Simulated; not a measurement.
According to DFT-LDA with PAW potentials, Fe in the bcc (W type) structure (Im-3m) relaxes to a = 2.751 Å.

Electronic character: metallic (no gap). The magnetic state found is ferromagnetic.

Measured, for comparison: a (Å) 2.853 [static lattice; 0 K; as given in Daniel Mejia-Rodriguez, S. B. Trickey, Physical review. B. (2018), arXiv:1807.09216] against 2.751. The calculation is for a static lattice.

The cell was relaxed with LDA under the symmetry of its start. The final state is ferromagnetic, chosen from 3 collinear starts compared on coarse meshes (ties went to the first, and starts can fall back to one state), not a proven ground state. Textbook magnetic order: ferromagnetic.

Potentials: the later of the program's two PAW sets.
